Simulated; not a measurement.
# BHS (singlet): one geometry, many settings at distance B1–H3 = 1.291 Å

What do other methods and options give for BHS (singlet) at this geometry, and how long do they take?

Method: the settings change from run to run; program: unnamed code, Gaussian basis.

16 further runs of the same task are left out: 12 that didn't finish, 4 set aside as unsound or not needed.

### Step 1. The system

The geometry derives from a PBE0/def2-TZVP stationary point (not a proven minimum). One bond is set to the value named and the two fragments are kept rigid.

3 atoms, charge 0, spin multiplicity 1.

Atoms are counted from 1 here; the program's logs count them from 0.

Bond lengths: B1–S2 1.598 Å, B1–H3 1.291 Å. Angles: S2–B1–H3 180.0°.

### Step 2. BCCD/6-31G

Input file in.yaml:

```yaml
crystal:
  periodic: [false, false, false]
  atoms:
    - {symbol: B, position_ang: [0.000000, 0.000000, 0.102267]}
    - {symbol: S, position_ang: [0.000000, 0.000000, -1.495533]}
    - {symbol: H, position_ang: [0.000000, 0.000000, 1.393267]}
basis:
  gaussian: {orbitals: 6-31G}
magnetization: {spin_polarized: true, initial_magnetization: 0}
hamiltonian: {xc: {name: PBE0}, pseudopotentials: {relativity: scalar}}
correlation: {method: bccd, electrons: outside_noble_gas}
scf: {omitted_lower_state_checks: [cluster_reference]}
```

Run with:

```bash
dft run in.yaml --threads 1 --pin off --events-out ev --progress --plain --max-ram 2393MiB
```

Output, shortened:

```text
Functional definition: PBE0
  name "PBE0"
  cite "Adamo & Barone, J. Chem. Phys. 110, 6158 (1999) doi:10.1063/1.478522"
  cite "Perdew, Burke & Ernzerhof, Phys. Rev. Lett. 77, 3865 (1996) doi:10.1103/PhysRevLett.77.3865"
  parent pbe
[...]
298 factors; integrals over basis functions are off by at most 2.7e-4 eV
[...]
mean field -11548.16233060 eV, -424.3871380239 hartree, gradient 1.2e-6 eV, S^2 0.000000; 0 other end points of the search recorded, 0 dependent functions left out
6 core orbitals not correlated: weight in the atoms' cores, before any rotation towards them, 1.000 or more for the frozen orbitals, at most 0.000 for the correlated occupied ones
reference -11529.61886002 eV, -423.7056780494 hartree; 5, 5 occupied and 13, 13 virtual orbitals, 298 factors
second order -3.35524325 eV of doubles, -0.14695678 eV of singles
cycle   1  -3.29139723 eV  change    1.9e-1 eV  update   1.3e-1
[...]
cycle   9  -3.60594426 eV  change    1.1e-5 eV  update   7.8e-6
Total energy: -11533.22480428 eV, -423.8381940566 hartree
Relativity: scalar
Checks for a lower state left out: cluster_reference
```

It took 0.84 s on 1 thread of Arm Neoverse V2, shared host.

From the report: ⟨S²⟩ of the determinant 0.000 (pure singlet: 0.00); correlation -3.6059 eV; largest double amplitude 0.09.

### Step 3. NEVPT4(SD)(2,6)/def2-SVP

Input file in.yaml:

```yaml
crystal:
  periodic: [false, false, false]
  atoms:
    - {symbol: B, position_ang: [0.000000, 0.000000, 0.102267]}
    - {symbol: S, position_ang: [0.000000, 0.000000, -1.495533]}
    - {symbol: H, position_ang: [0.000000, 0.000000, 1.393267]}
basis:
  gaussian: {orbitals: def2-SVP, fitting: {mean_field: def2-universal-jkfit}}
correlation: {method: fic_nevpt4_sd, electrons: outside_noble_gas, active_space: {window: {electrons: 2, orbitals: 6}}}
```

Same command.

Output:

```text
Functional definition: HF
  name "HF"
  cite "Fock, Z. Phys. 61, 126 (1930) doi:10.1007/BF01340294"
  parent pbe
  exchange = exact_x
  correlation = 0
221 factors; integrals over basis functions are off by at most 3.0e-1 eV
mean field evaluation 1: about -11500.2598 eV, gradient 1.5e1 eV
mean field evaluation 2: about -11500.9623 eV, gradient 8.4e0 eV
mean field evaluation 4: about -11501.1937 eV, gradient 2.4e-1 eV
mean field evaluation 8: about -11501.1942 eV, gradient 4.1e-7 eV
mean field -11501.19418446 eV, -422.6610904896 hartree, gradient 4.1e-7 eV, S^2 0.000000; 0 other end points of the search recorded, 0 dependent functions left out
reference -11501.19418446 eV, -422.6610904896 hartree; 11, 11 occupied and 26, 26 virtual orbitals, 221 factors
state -11501.77646731 eV, -422.6824889894 hartree
state -11501.77646731 eV, -422.6824889894 hartree; corrected -11507.43166818 eV, -422.8903137883 hartree
Total energy: -11507.43166818 eV, -422.8903137883 hartree
```

Run time: 1.4 s. Hardware: 1 thread of Arm Neoverse V2, shared host.

From the report: 36 determinants; active occupations 1.96, 0.02, 0.00, 0.00, 0.00, 0.00.

### Step 4. BCCD(T) on RHF/def2-SVP

Input file in.yaml:

```yaml
crystal:
  periodic: [false, false, false]
  atoms:
    - {symbol: B, position_ang: [0.000000, 0.000000, 0.102267]}
    - {symbol: S, position_ang: [0.000000, 0.000000, -1.495533]}
    - {symbol: H, position_ang: [0.000000, 0.000000, 1.393267]}
basis:
  gaussian: {orbitals: def2-SVP}
magnetization: {spin_polarized: false}
correlation: {method: bccd_t, electrons: outside_noble_gas}
accuracy: high
scf: {lower_state_search: full}
output: {forces: true}
```

Same command.

Output, shortened:

```text
Functional definition: HF
  name "HF"
  cite "Fock, Z. Phys. 61, 126 (1930) doi:10.1007/BF01340294"
  parent pbe
[...]
672 factors; integrals over basis functions are off by at most 3.5e-9 eV
[...]
mean field -11501.19493930 eV, -422.6611182295 hartree, gradient 3.0e-8 eV, S^2 0.000000; 0 other end points of the search recorded, 0 dependent functions left out
6 core orbitals not correlated: weight in the atoms' cores, before any rotation towards them, 1.000 or more for the frozen orbitals, at most 0.000 for the correlated occupied ones
reference -11501.19493930 eV, -422.6611182295 hartree; 5, 5 occupied and 26, 26 virtual orbitals, 672 factors
second order -5.63932653 eV of doubles, -0.00000000 eV of singles
cycle   1  -5.93336437 eV  change   -2.9e-1 eV  update   8.5e-2
[...]
cycle  20  -6.17962564 eV  change  -6.9e-10 eV  update  8.6e-10
perturbative correction -0.30611374 eV, -0.0112494726 hartree
[...]
Total energy: -11507.68067869 eV, -422.8994647556 hartree
Atom 0 at     0.000000     0.000000     0.102267 Å, force     0.000000    -0.000000     2.994240 eV/Å
Atom 1 at     0.000000     0.000000    -1.495533 Å, force    -0.000000     0.000000    -0.831360 eV/Å
Atom 2 at     0.000000     0.000000     1.393267 Å, force    -0.000000     0.000000    -2.162880 eV/Å
Dipole moment:     0.000000    -0.000000     0.197522 e Å
```

Wall time 1.6 s (1 thread of Arm Neoverse V2, shared host).

From the report: correlation -6.4857 eV; largest double amplitude 0.08.

### Step 5. MP2 on RHF/6-31G*

Input file in.yaml:

```yaml
crystal:
  periodic: [false, false, false]
  atoms:
    - {symbol: B, position_ang: [0.000000, 0.000000, 0.102267]}
    - {symbol: S, position_ang: [0.000000, 0.000000, -1.495533]}
    - {symbol: H, position_ang: [0.000000, 0.000000, 1.393267]}
basis:
  gaussian: {orbitals: "6-31G*"}
magnetization: {spin_polarized: false}
correlation: {method: mp2, electrons: valence}
scf: {lower_state_search: off}
```

Same command.

Output, shortened:

```text
Functional definition: HF
  name "HF"
  cite "Fock, Z. Phys. 61, 126 (1930) doi:10.1007/BF01340294"
  parent pbe
[...]
341 factors; integrals over basis functions are off by at most 6.6e-4 eV
[...]
mean field -11504.57122317 eV, -422.7851943730 hartree, gradient 2.7e-6 eV, S^2 0.000000; 0 other end points of the search recorded, 0 dependent functions left out
6 core orbitals not correlated: weight in the atoms' cores, before any rotation towards them, 1.000 or more for the frozen orbitals, at most 0.000 for the correlated occupied ones
reference -11504.57122317 eV, -422.7851943730 hartree; 5, 5 occupied and 25, 25 virtual orbitals, 341 factors
second order -5.37217121 eV of doubles, -0.00000000 eV of singles
Total energy: -11509.94339438 eV, -422.9826180235 hartree
Checks for a lower state left out: stability, starts, cluster_reference, orbital_swaps, neighbouring_geometries, increment
```

Run time: 0.15 s. Hardware: 1 thread of Arm Neoverse V2, shared host.

### Step 6. HF/6-31++G**

Input file in.yaml:

```yaml
crystal:
  periodic: [false, false, false]
  atoms:
    - {symbol: B, position_ang: [0.000000, 0.000000, 0.102267]}
    - {symbol: S, position_ang: [0.000000, 0.000000, -1.495533]}
    - {symbol: H, position_ang: [0.000000, 0.000000, 1.393267]}
basis:
  gaussian: {orbitals: "6-31++G**"}
magnetization: {spin_polarized: true, initial_magnetization: 0}
hamiltonian: {xc: hf}
accuracy: high
scf: {lower_state_search: light}
output: {forces: true, orbitals: {seedname: orbitals}}
```

The command is unchanged.

Output, shortened:

```text
Functional definition: HF
  name "HF"
  cite "Fock, Z. Phys. 61, 126 (1930) doi:10.1007/BF01340294"
  parent pbe
[...]
812 factors; integrals over basis functions are off by at most 3.8e-9 eV
[...]
mean field -11504.63161680 eV, -422.7874137981 hartree, gradient 4.4e-8 eV, S^2 0.000000; 0 other end points of the search recorded, 0 dependent functions left out
[...]
reference -11504.63161680 eV, -422.7874137981 hartree; 11, 11 occupied and 37, 37 virtual orbitals, 812 factors
Total energy: -11504.63161680 eV, -422.7874137981 hartree
Atom 0 at     0.000000     0.000000     0.102267 Å, force    -0.000000    -0.000000     2.740563 eV/Å
Atom 1 at     0.000000     0.000000    -1.495533 Å, force     0.000000     0.000000    -0.007217 eV/Å
Atom 2 at     0.000000     0.000000     1.393267 Å, force     0.000000     0.000000    -2.733346 eV/Å
Dipole moment:    -0.000000     0.000000     0.445230 e Å
```

It took 0.84 s on 1 thread of Arm Neoverse V2, shared host.

From the report: ⟨S²⟩ of the determinant 0.000 (pure singlet: 0.00).

### Step 7. CISDT/6-31G

Input file in.yaml:

```yaml
crystal:
  periodic: [false, false, false]
  atoms:
    - {symbol: B, position_ang: [0.000000, 0.000000, 0.102267]}
    - {symbol: S, position_ang: [0.000000, 0.000000, -1.495533]}
    - {symbol: H, position_ang: [0.000000, 0.000000, 1.393267]}
basis:
  gaussian: {orbitals: 6-31G}
correlation: {active_space: {ras: {orbitals: [5, 0, 13], electrons: 10, max_holes: 3, max_particles: 3}, fixed_orbitals: true}}
output: {forces: true}
```

Same command.

Output, shortened:

```text
Functional definition: HF
  name "HF"
  cite "Fock, Z. Phys. 61, 126 (1930) doi:10.1007/BF01340294"
  parent pbe
[...]
298 factors; integrals over basis functions are off by at most 2.7e-4 eV
[...]
mean field -11503.38332735 eV, -422.7415400068 hartree, gradient 2.9e-6 eV, S^2 0.000000; 0 other end points of the search recorded, 0 dependent functions left out
reference -11503.38332735 eV, -422.7415400068 hartree; 11, 11 occupied and 13, 13 virtual orbitals, 298 factors
state -11506.82026894 eV, -422.8678452807 hartree
[...]
Total energy: -11506.82026894 eV, -422.8678452807 hartree
Atom 0 at     0.000000     0.000000     0.102267 Å, force    -0.000000     0.000000     4.849904 eV/Å
Atom 1 at     0.000000     0.000000    -1.495533 Å, force     0.000000     0.000000    -2.569801 eV/Å
Atom 2 at     0.000000     0.000000     1.393267 Å, force    -0.000000    -0.000000    -2.280104 eV/Å
Dipole moment:     0.000000     0.000000     0.323383 e Å
```

Wall time 0.96 s (1 thread of Arm Neoverse V2, shared host).

From the report: 29,284 determinants.

### Step 8. All runs side by side

Where basis and cores are those of an earlier FCI/6-31G run (-11507.0571 eV), and the state is the same kind, the miss against it is given.

```
                                        level         correlated  functions  energy (eV)  from FCI (meV)    time
BCCD/6-31G (on PBE0 orbitals, relativity set)  outside noble gas         24  -11533.2248                  0.84 s
                     NEVPT4(SD)(2,6)/def2-SVP  outside noble gas         37  -11507.4317                   1.4 s
                      BCCD(T) on RHF/def2-SVP  outside noble gas         37  -11507.6807                   1.6 s
                            MP2 on RHF/6-31G*            valence         36  -11509.9434                  0.15 s
                                 HF/6-31++G**                            48  -11504.6316                  0.84 s
                                  CISDT/6-31G  outside noble gas         24  -11506.8203           236.8  0.96 s
```

### Step 9. Summary of results

```
quantity                           value
    runs                               6
quickest       MP2 on RHF/6-31G*, 0.15 s
 slowest  BCCD(T) on RHF/def2-SVP, 1.6 s
```

What this shows: Total energies in different bases, with other cores or another treatment of relativity can't be set against each other. BCCD(T) on RHF/def2-SVP took 11 times as long as MP2 on RHF/6-31G*; the jobs differ in more than the method.
